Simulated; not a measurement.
# CH2B (quartet): PBE, BLYP, r2SCAN, B97M-V, PBE0, B3LYP over vertical spin and charge gaps, def2-QZVPP

Aim: run CH2B (quartet) with these functionals over vertical spin and charge gaps, and hold them against the top wave-function level at the same points.

The runs use an electronic-structure code, Gaussian basis; def2-QZVPP, all electrons in the functionals.

To be run: PBE, BLYP, r2SCAN, B97M-V, PBE0, B3LYP, at charge 0, quartet; charge 0, doublet; charge 0, sextet; charge 1, triplet; charge 1, quintet.

## (1) The geometry

The geometry is a PBE0/def2-TZVP stationary point (not a proven minimum).

4 atoms, charge 0, spin multiplicity 4.

Atoms are counted from 1 here; the program's logs count them from 0.

Bond lengths: B1–C2 1.505 Å, C2–H3 1.092 Å, C2–H4 1.092 Å. Angles: B1–C2–H3 123.3°, B1–C2–H4 123.3°, H3–C2–H4 113.4°.

No dispersion term is added; B97M-V holds VV10 nonlocal correlation. B3LYP takes the VWN-RPA correlation.

The geometry shown and the zero of energy belong to the point charge 0, quartet. The yardstick, UCCSD(T), and other wave-function levels (R restricted, U unrestricted, valence and pair active spaces) come from earlier runs.

## (2) PBE, charge 0, quartet

in.yaml

```yaml
crystal:
  periodic: [false, false, false]
  atoms:
    - {symbol: B, position_ang: [0.000000, 0.000000, 0.898833]}
    - {symbol: C, position_ang: [0.000000, 0.000000, -0.606573]}
    - {symbol: H, position_ang: [0.000000, -0.912704, -1.206376]}
    - {symbol: H, position_ang: [0.000000, 0.912704, -1.206376]}
basis:
  gaussian: {orbitals: "def2-QZVPP.json"}
magnetization: {spin_polarized: true, initial_magnetization: 3}
hamiltonian: {xc: {name: PBE}}
output: {orbitals: {seedname: orbitals}}
```

Started as:

```bash
> dft run in.yaml --threads 1 --pin off --events-out ev --progress --plain --max-ram 2393MiB
```

The program printed, cut to the lines that bear on the results:

```text
Functional definition: PBE
  name "PBE"
  cite "Perdew, Burke & Ernzerhof, Phys. Rev. Lett. 77, 3865 (1996) doi:10.1103/PhysRevLett.77.3865"
  parent pbe
[...]
492 factors; their error is unknown
[...]
mean field -1737.46232474 eV, -63.8505627399 hartree, gradient 2.0e-5 eV, S^2 3.752068; 0 other end points of the search recorded, 0 dependent functions left out
reference -1737.46236896 eV, -63.8505643650 hartree; 8, 5 occupied and 166, 169 virtual orbitals, 492 factors
Total energy: -1737.46236896 eV, -63.8505643650 hartree
```

Run time: 4 s. Hardware: 1 thread of Arm Neoverse V1, shared host.

From the report: ⟨S²⟩ of the determinant 3.752 (pure quartet: 3.75).

## (3) PBE, charge 0, doublet

Changes to in.yaml since step 2:

```diff
@@ -9,3 +9,3 @@
   gaussian: {orbitals: "def2-QZVPP.json"}
-magnetization: {spin_polarized: true, initial_magnetization: 3}
+magnetization: {spin_polarized: true, initial_magnetization: 1}
 hamiltonian: {xc: {name: PBE}}
```

Same command.

The program printed, cut to the lines that bear on the results:

```text
Functional definition: PBE
  name "PBE"
  cite "Perdew, Burke & Ernzerhof, Phys. Rev. Lett. 77, 3865 (1996) doi:10.1103/PhysRevLett.77.3865"
  parent pbe
[...]
492 factors; their error is unknown
[...]
mean field -1739.28822510 eV, -63.9176633406 hartree, gradient 5.1e-6 eV, S^2 0.767841; 4 other end points of the search recorded, 0 dependent functions left out
reference -1739.28826412 eV, -63.9176647745 hartree; 7, 6 occupied and 167, 168 virtual orbitals, 492 factors
Total energy: -1739.28826412 eV, -63.9176647745 hartree
```

Wall time 9 s (1 thread of Arm Neoverse V1, shared host); peak memory 0.26 GiB.

From the report: ⟨S²⟩ of the determinant 0.768 (pure doublet: 0.75).

From charge 0, quartet: -1.826 eV.

## (4) PBE, charge 0, sextet

Changes to in.yaml since step 3:

```diff
@@ -9,3 +9,3 @@
   gaussian: {orbitals: "def2-QZVPP.json"}
-magnetization: {spin_polarized: true, initial_magnetization: 1}
+magnetization: {spin_polarized: true, initial_magnetization: 5}
 hamiltonian: {xc: {name: PBE}}
```

Launched as before.

The program printed, cut to the lines that bear on the results:

```text
Functional definition: PBE
  name "PBE"
  cite "Perdew, Burke & Ernzerhof, Phys. Rev. Lett. 77, 3865 (1996) doi:10.1103/PhysRevLett.77.3865"
  parent pbe
[...]
492 factors; their error is unknown
[...]
mean field -1728.99617761 eV, -63.5394375714 hartree, gradient 5.4e-5 eV, S^2 8.753294; 7 other end points of the search recorded, 0 dependent functions left out
reference -1728.99622245 eV, -63.5394392193 hartree; 9, 4 occupied and 165, 170 virtual orbitals, 492 factors
Total energy: -1728.99622245 eV, -63.5394392193 hartree
```

It took 12 s on 1 thread of Arm Neoverse V1, shared host; peak memory 0.26 GiB.

From the report: ⟨S²⟩ of the determinant 8.753 (pure sextet: 8.75).

From charge 0, quartet: +8.466 eV.

## (5) PBE, charge 1, triplet

Changes to in.yaml since step 4:

```diff
@@ -9,3 +9,4 @@
   gaussian: {orbitals: "def2-QZVPP.json"}
-magnetization: {spin_polarized: true, initial_magnetization: 5}
+total_charge: 1
+magnetization: {spin_polarized: true, initial_magnetization: 2}
 hamiltonian: {xc: {name: PBE}}
```

Launched as before.

The program printed, cut to the lines that bear on the results:

```text
Functional definition: PBE
  name "PBE"
  cite "Perdew, Burke & Ernzerhof, Phys. Rev. Lett. 77, 3865 (1996) doi:10.1103/PhysRevLett.77.3865"
  parent pbe
[...]
492 factors; their error is unknown
[...]
mean field -1730.15759655 eV, -63.5821189304 hartree, gradient 6.8e-6 eV, S^2 2.003228; 0 other end points of the search recorded, 0 dependent functions left out
reference -1730.15763575 eV, -63.5821203708 hartree; 7, 5 occupied and 167, 169 virtual orbitals, 492 factors
Total energy: -1730.15763575 eV, -63.5821203708 hartree
```

Wall time 3.8 s (1 thread of Arm Neoverse V1, shared host).

From the report: ⟨S²⟩ of the determinant 2.003 (pure triplet: 2.00).

From charge 0, quartet: +7.305 eV.

## (6) PBE, charge 1, quintet

Changes to in.yaml since step 5:

```diff
@@ -10,3 +10,3 @@
 total_charge: 1
-magnetization: {spin_polarized: true, initial_magnetization: 2}
+magnetization: {spin_polarized: true, initial_magnetization: 4}
 hamiltonian: {xc: {name: PBE}}
```

Same command.

The program printed, cut to the lines that bear on the results:

```text
Functional definition: PBE
  name "PBE"
  cite "Perdew, Burke & Ernzerhof, Phys. Rev. Lett. 77, 3865 (1996) doi:10.1103/PhysRevLett.77.3865"
  parent pbe
[...]
492 factors; their error is unknown
[...]
mean field -1722.79562211 eV, -63.3115713597 hartree, gradient 1.3e-5 eV, S^2 6.002698; 4 other end points of the search recorded, 0 dependent functions left out
reference -1722.79566749 eV, -63.3115730275 hartree; 8, 4 occupied and 166, 170 virtual orbitals, 492 factors
Total energy: -1722.79566749 eV, -63.3115730275 hartree
```

It took 9 s on 1 thread of Arm Neoverse V1, shared host.

From the report: ⟨S²⟩ of the determinant 6.003 (pure quintet: 6.00).

From charge 0, quartet: +14.667 eV.

## (7) BLYP, charge 0, quartet

Changes to in.yaml since step 6:

```diff
@@ -9,5 +9,3 @@
   gaussian: {orbitals: "def2-QZVPP.json"}
-total_charge: 1
-magnetization: {spin_polarized: true, initial_magnetization: 4}
-hamiltonian: {xc: {name: PBE}}
-output: {orbitals: {seedname: orbitals}}
+magnetization: {spin_polarized: true, initial_magnetization: 3}
+hamiltonian: {xc: {name: BLYP}}
```

The command is unchanged.

The program printed, cut to the lines that bear on the results:

```text
Functional definition: BLYP
  name "BLYP"
  cite "Becke, Phys. Rev. A 38, 3098 (1988) doi:10.1103/PhysRevA.38.3098"
  cite "Lee, Yang & Parr, Phys. Rev. B 37, 785 (1988) doi:10.1103/PhysRevB.37.785"
[...]
492 factors; their error is unknown
[...]
mean field -1739.28894684 eV, -63.9176898639 hartree, gradient 1.6e-5 eV, S^2 3.751862; 0 other end points of the search recorded, 0 dependent functions left out
reference -1739.28922642 eV, -63.9177001383 hartree; 8, 5 occupied and 166, 169 virtual orbitals, 492 factors
Total energy: -1739.28922642 eV, -63.9177001383 hartree
```

Wall time 4.3 s (1 thread of Arm Neoverse V1, shared host).

From the report: ⟨S²⟩ of the determinant 3.752 (pure quartet: 3.75).

## (8) BLYP, charge 0, doublet

Changes to in.yaml since step 7:

```diff
@@ -9,3 +9,3 @@
   gaussian: {orbitals: "def2-QZVPP.json"}
-magnetization: {spin_polarized: true, initial_magnetization: 3}
+magnetization: {spin_polarized: true, initial_magnetization: 1}
 hamiltonian: {xc: {name: BLYP}}
```

The command is unchanged.

The program printed, cut to the lines that bear on the results:

```text
Functional definition: BLYP
  name "BLYP"
  cite "Becke, Phys. Rev. A 38, 3098 (1988) doi:10.1103/PhysRevA.38.3098"
  cite "Lee, Yang & Parr, Phys. Rev. B 37, 785 (1988) doi:10.1103/PhysRevB.37.785"
[...]
492 factors; their error is unknown
[...]
mean field -1741.26834052 eV, -63.9904312401 hartree, gradient 2.7e-6 eV, S^2 0.760300; 4 other end points of the search recorded, 0 dependent functions left out
reference -1741.26861789 eV, -63.9904414334 hartree; 7, 6 occupied and 167, 168 virtual orbitals, 492 factors
Total energy: -1741.26861789 eV, -63.9904414334 hartree
```

It took 10 s on 1 thread of Arm Neoverse V1, shared host; peak memory 0.26 GiB.

From the report: ⟨S²⟩ of the determinant 0.760 (pure doublet: 0.75).

From charge 0, quartet: -1.979 eV.

## (9) BLYP, charge 0, sextet

Changes to in.yaml since step 8:

```diff
@@ -9,3 +9,3 @@
   gaussian: {orbitals: "def2-QZVPP.json"}
-magnetization: {spin_polarized: true, initial_magnetization: 1}
+magnetization: {spin_polarized: true, initial_magnetization: 5}
 hamiltonian: {xc: {name: BLYP}}
```

The command is unchanged.

The program printed, cut to the lines that bear on the results:

```text
Functional definition: BLYP
  name "BLYP"
  cite "Becke, Phys. Rev. A 38, 3098 (1988) doi:10.1103/PhysRevA.38.3098"
  cite "Lee, Yang & Parr, Phys. Rev. B 37, 785 (1988) doi:10.1103/PhysRevB.37.785"
[...]
492 factors; their error is unknown
[...]
mean field -1730.51339188 eV, -63.5951941673 hartree, gradient 5.6e-5 eV, S^2 8.752865; 7 other end points of the search recorded, 0 dependent functions left out
reference -1730.51368215 eV, -63.5952048348 hartree; 9, 4 occupied and 165, 170 virtual orbitals, 492 factors
Total energy: -1730.51368215 eV, -63.5952048348 hartree
```

Run time: 14 s. Hardware: 1 thread of Arm Neoverse V1, shared host; peak memory 0.28 GiB.

From the report: ⟨S²⟩ of the determinant 8.753 (pure sextet: 8.75).

From charge 0, quartet: +8.776 eV.

## (10) BLYP, charge 1, triplet

Changes to in.yaml since step 9:

```diff
@@ -9,3 +9,4 @@
   gaussian: {orbitals: "def2-QZVPP.json"}
-magnetization: {spin_polarized: true, initial_magnetization: 5}
+total_charge: 1
+magnetization: {spin_polarized: true, initial_magnetization: 2}
 hamiltonian: {xc: {name: BLYP}}
```

Launched as before.

The program printed, cut to the lines that bear on the results:

```text
Functional definition: BLYP
  name "BLYP"
  cite "Becke, Phys. Rev. A 38, 3098 (1988) doi:10.1103/PhysRevA.38.3098"
  cite "Lee, Yang & Parr, Phys. Rev. B 37, 785 (1988) doi:10.1103/PhysRevB.37.785"
[...]
492 factors; their error is unknown
[...]
mean field -1732.22433233 eV, -63.6580700692 hartree, gradient 2.6e-5 eV, S^2 2.002535; 0 other end points of the search recorded, 0 dependent functions left out
reference -1732.22459667 eV, -63.6580797838 hartree; 7, 5 occupied and 167, 169 virtual orbitals, 492 factors
Total energy: -1732.22459667 eV, -63.6580797838 hartree
```

Run time: 3.9 s. Hardware: 1 thread of Arm Neoverse V1, shared host.

From the report: ⟨S²⟩ of the determinant 2.003 (pure triplet: 2.00).

From charge 0, quartet: +7.065 eV.

## (11) BLYP, charge 1, quintet

Changes to in.yaml since step 10:

```diff
@@ -10,3 +10,3 @@
 total_charge: 1
-magnetization: {spin_polarized: true, initial_magnetization: 2}
+magnetization: {spin_polarized: true, initial_magnetization: 4}
 hamiltonian: {xc: {name: BLYP}}
```

Launched as before.

The program printed, cut to the lines that bear on the results:

```text
Functional definition: BLYP
  name "BLYP"
  cite "Becke, Phys. Rev. A 38, 3098 (1988) doi:10.1103/PhysRevA.38.3098"
  cite "Lee, Yang & Parr, Phys. Rev. B 37, 785 (1988) doi:10.1103/PhysRevB.37.785"
[...]
492 factors; their error is unknown
[...]
mean field -1724.63455774 eV, -63.3791509975 hartree, gradient 3.2e-6 eV, S^2 6.002436; 4 other end points of the search recorded, 0 dependent functions left out
reference -1724.63483649 eV, -63.3791612416 hartree; 8, 4 occupied and 166, 170 virtual orbitals, 492 factors
Total energy: -1724.63483649 eV, -63.3791612416 hartree
```

It took 12 s on 1 thread of Arm Neoverse V1, shared host; peak memory 0.28 GiB.

From the report: ⟨S²⟩ of the determinant 6.002 (pure quintet: 6.00).

From charge 0, quartet: +14.654 eV.

## (12) r2SCAN, charge 0, quartet

Changes to in.yaml since step 11:

```diff
@@ -9,4 +9,3 @@
   gaussian: {orbitals: "def2-QZVPP.json"}
-total_charge: 1
-magnetization: {spin_polarized: true, initial_magnetization: 4}
-hamiltonian: {xc: {name: BLYP}}
+magnetization: {spin_polarized: true, initial_magnetization: 3}
+hamiltonian: {xc: {name: r2SCAN}}
```

Launched as before.

The program printed, cut to the lines that bear on the results:

```text
Functional definition: r2SCAN
  name "r2SCAN"
  cite "Furness, Kaplan, Ning, Perdew & Sun, J. Phys. Chem. Lett. 11, 8208 (2020) doi:10.1021/acs.jpclett.0c02405"
  cite "Furness, Kaplan, Ning, Perdew & Sun, J. Phys. Chem. Lett. 11, 9248 (2020) doi:10.1021/acs.jpclett.0c03077"
  parent r2scan
[...]
492 factors; their error is unknown
[...]
mean field -1739.26202664 eV, -63.9167005648 hartree, gradient 4.8e-5 eV, S^2 3.754156; 0 other end points of the search recorded, 0 dependent functions left out
reference -1739.26204431 eV, -63.9167012142 hartree; 8, 5 occupied and 166, 169 virtual orbitals, 492 factors
Total energy: -1739.26204431 eV, -63.9167012142 hartree
```

It took 7 s on 1 thread of Arm Neoverse V1, shared host.

From the report: ⟨S²⟩ of the determinant 3.754 (pure quartet: 3.75).

## (13) r2SCAN, charge 0, doublet

Changes to in.yaml since step 12:

```diff
@@ -9,3 +9,3 @@
   gaussian: {orbitals: "def2-QZVPP.json"}
-magnetization: {spin_polarized: true, initial_magnetization: 3}
+magnetization: {spin_polarized: true, initial_magnetization: 1}
 hamiltonian: {xc: {name: r2SCAN}}
```

Same command.

The program printed, cut to the lines that bear on the results:

```text
Functional definition: r2SCAN
  name "r2SCAN"
  cite "Furness, Kaplan, Ning, Perdew & Sun, J. Phys. Chem. Lett. 11, 8208 (2020) doi:10.1021/acs.jpclett.0c02405"
  cite "Furness, Kaplan, Ning, Perdew & Sun, J. Phys. Chem. Lett. 11, 9248 (2020) doi:10.1021/acs.jpclett.0c03077"
  parent r2scan
[...]
492 factors; their error is unknown
[...]
mean field -1740.81360016 eV, -63.9737198401 hartree, gradient 1.6e-5 eV, S^2 0.803612; 5 other end points of the search recorded, 0 dependent functions left out
reference -1740.81361595 eV, -63.9737204204 hartree; 7, 6 occupied and 167, 168 virtual orbitals, 492 factors
Total energy: -1740.81361595 eV, -63.9737204204 hartree
```

Wall time 20 s (1 thread of Arm Neoverse V1, shared host); peak memory 0.3 GiB.

From the report: ⟨S²⟩ of the determinant 0.804 (pure doublet: 0.75).

From charge 0, quartet: -1.552 eV.

## (14) r2SCAN, charge 0, sextet

Changes to in.yaml since step 13:

```diff
@@ -9,3 +9,3 @@
   gaussian: {orbitals: "def2-QZVPP.json"}
-magnetization: {spin_polarized: true, initial_magnetization: 1}
+magnetization: {spin_polarized: true, initial_magnetization: 5}
 hamiltonian: {xc: {name: r2SCAN}}
```

Launched as before.

The program printed, cut to the lines that bear on the results:

```text
Functional definition: r2SCAN
  name "r2SCAN"
  cite "Furness, Kaplan, Ning, Perdew & Sun, J. Phys. Chem. Lett. 11, 8208 (2020) doi:10.1021/acs.jpclett.0c02405"
  cite "Furness, Kaplan, Ning, Perdew & Sun, J. Phys. Chem. Lett. 11, 9248 (2020) doi:10.1021/acs.jpclett.0c03077"
  parent r2scan
[...]
492 factors; their error is unknown
[...]
mean field -1730.98745223 eV, -63.6126155640 hartree, gradient 2.7e-5 eV, S^2 8.756817; 3 other end points of the search recorded, 0 dependent functions left out
reference -1730.98747073 eV, -63.6126162438 hartree; 9, 4 occupied and 165, 170 virtual orbitals, 492 factors
Total energy: -1730.98747073 eV, -63.6126162438 hartree
```

Wall time 12 s (1 thread of Arm Neoverse V1, shared host); peak memory 0.26 GiB.

From the report: ⟨S²⟩ of the determinant 8.757 (pure sextet: 8.75).

From charge 0, quartet: +8.275 eV.

## (15) r2SCAN, charge 1, triplet

Changes to in.yaml since step 14:

```diff
@@ -9,3 +9,4 @@
   gaussian: {orbitals: "def2-QZVPP.json"}
-magnetization: {spin_polarized: true, initial_magnetization: 5}
+total_charge: 1
+magnetization: {spin_polarized: true, initial_magnetization: 2}
 hamiltonian: {xc: {name: r2SCAN}}
```

The command is unchanged.

The program printed, cut to the lines that bear on the results:

```text
Functional definition: r2SCAN
  name "r2SCAN"
  cite "Furness, Kaplan, Ning, Perdew & Sun, J. Phys. Chem. Lett. 11, 8208 (2020) doi:10.1021/acs.jpclett.0c02405"
  cite "Furness, Kaplan, Ning, Perdew & Sun, J. Phys. Chem. Lett. 11, 9248 (2020) doi:10.1021/acs.jpclett.0c03077"
  parent r2scan
[...]
492 factors; their error is unknown
[...]
mean field -1731.89278266 eV, -63.6458858436 hartree, gradient 4.5e-5 eV, S^2 2.005425; 0 other end points of the search recorded, 0 dependent functions left out
reference -1731.89279550 eV, -63.6458863154 hartree; 7, 5 occupied and 167, 169 virtual orbitals, 492 factors
Total energy: -1731.89279550 eV, -63.6458863154 hartree
```

Run time: 4.9 s. Hardware: 1 thread of Arm Neoverse V1, shared host.

From the report: ⟨S²⟩ of the determinant 2.005 (pure triplet: 2.00).

From charge 0, quartet: +7.369 eV.

## (16) r2SCAN, charge 1, quintet

Changes to in.yaml since step 15:

```diff
@@ -10,3 +10,3 @@
 total_charge: 1
-magnetization: {spin_polarized: true, initial_magnetization: 2}
+magnetization: {spin_polarized: true, initial_magnetization: 4}
 hamiltonian: {xc: {name: r2SCAN}}
```

Same command.

The program printed, cut to the lines that bear on the results:

```text
Functional definition: r2SCAN
  name "r2SCAN"
  cite "Furness, Kaplan, Ning, Perdew & Sun, J. Phys. Chem. Lett. 11, 8208 (2020) doi:10.1021/acs.jpclett.0c02405"
  cite "Furness, Kaplan, Ning, Perdew & Sun, J. Phys. Chem. Lett. 11, 9248 (2020) doi:10.1021/acs.jpclett.0c03077"
  parent r2scan
[...]
492 factors; their error is unknown
[...]
mean field -1724.69634932 eV, -63.3814217962 hartree, gradient 1.5e-5 eV, S^2 6.005853; 4 other end points of the search recorded, 0 dependent functions left out
reference -1724.69636373 eV, -63.3814223259 hartree; 8, 4 occupied and 166, 170 virtual orbitals, 492 factors
Total energy: -1724.69636373 eV, -63.3814223259 hartree
```

Run time: 22 s. Hardware: 1 thread of Arm Neoverse V1, shared host; peak memory 0.3 GiB.

From the report: ⟨S²⟩ of the determinant 6.006 (pure quintet: 6.00).

From charge 0, quartet: +14.566 eV.

## (17) B97M-V, charge 0, quartet

Changes to in.yaml since step 16:

```diff
@@ -9,4 +9,3 @@
   gaussian: {orbitals: "def2-QZVPP.json"}
-total_charge: 1
-magnetization: {spin_polarized: true, initial_magnetization: 4}
-hamiltonian: {xc: {name: r2SCAN}}
+magnetization: {spin_polarized: true, initial_magnetization: 3}
+hamiltonian: {xc: {name: B97M-V}}
```

The command is unchanged.

The program printed, cut to the lines that bear on the results:

```text
Functional definition: B97M-V
  name "B97M-V"
  cite "Mardirossian & Head-Gordon, J. Chem. Phys. 142, 074111 (2015) doi:10.1063/1.4907719"
  cite "Becke, J. Chem. Phys. 107, 8554 (1997) doi:10.1063/1.475007"
  cite "Vydrov & Van Voorhis, J. Chem. Phys. 133, 244103 (2010) doi:10.1063/1.3521275"
  # Of w^i u^j: cxij and so on, Table III.
[...]
  gx(w, u) = cx00 + cx01*u + cx02*u^2 + (cx10 + cx11*u)*w
[...]
  gos(w, u) = cos00 + cos01*u + cos03*u^3 + cos10*w + cos32*w^3*u^2
[...]
      + integral(e_c_pw_mod_opposite_spin*gos(b97_w_opposite, b97_u_opposite)) + vv10(b, c)
492 factors; their error is unknown
[...]
mean field -1740.46886210 eV, -63.9610509501 hartree, gradient 6.8e-5 eV, S^2 3.753769; 0 other end points of the search recorded, 0 dependent functions left out
reference -1740.46892556 eV, -63.9610532822 hartree; 8, 5 occupied and 166, 169 virtual orbitals, 492 factors
Total energy: -1740.46892556 eV, -63.9610532822 hartree
```

It took 11 s on 1 thread of Arm Neoverse V1, shared host; peak memory 0.27 GiB.

From the report: ⟨S²⟩ of the determinant 3.754 (pure quartet: 3.75).

## (18) B97M-V, charge 0, doublet

Changes to in.yaml since step 17:

```diff
@@ -9,3 +9,3 @@
   gaussian: {orbitals: "def2-QZVPP.json"}
-magnetization: {spin_polarized: true, initial_magnetization: 3}
+magnetization: {spin_polarized: true, initial_magnetization: 1}
 hamiltonian: {xc: {name: B97M-V}}
```

Same command.

The program printed, cut to the lines that bear on the results:

```text
Functional definition: B97M-V
  name "B97M-V"
  cite "Mardirossian & Head-Gordon, J. Chem. Phys. 142, 074111 (2015) doi:10.1063/1.4907719"
  cite "Becke, J. Chem. Phys. 107, 8554 (1997) doi:10.1063/1.475007"
  cite "Vydrov & Van Voorhis, J. Chem. Phys. 133, 244103 (2010) doi:10.1063/1.3521275"
  # Of w^i u^j: cxij and so on, Table III.
[...]
  gx(w, u) = cx00 + cx01*u + cx02*u^2 + (cx10 + cx11*u)*w
[...]
  gos(w, u) = cos00 + cos01*u + cos03*u^3 + cos10*w + cos32*w^3*u^2
[...]
      + integral(e_c_pw_mod_opposite_spin*gos(b97_w_opposite, b97_u_opposite)) + vv10(b, c)
492 factors; their error is unknown
[...]
mean field -1742.22930414 eV, -64.0257460019 hartree, gradient 9.6e-6 eV, S^2 0.782240; 4 other end points of the search recorded, 0 dependent functions left out
reference -1742.22936014 eV, -64.0257480595 hartree; 7, 6 occupied and 167, 168 virtual orbitals, 492 factors
Total energy: -1742.22936014 eV, -64.0257480595 hartree
```

Wall time 32 s (1 thread of Arm Neoverse V1, shared host); peak memory 0.35 GiB.

From the report: ⟨S²⟩ of the determinant 0.782 (pure doublet: 0.75).

From charge 0, quartet: -1.760 eV.

[end of part 1 of 2]
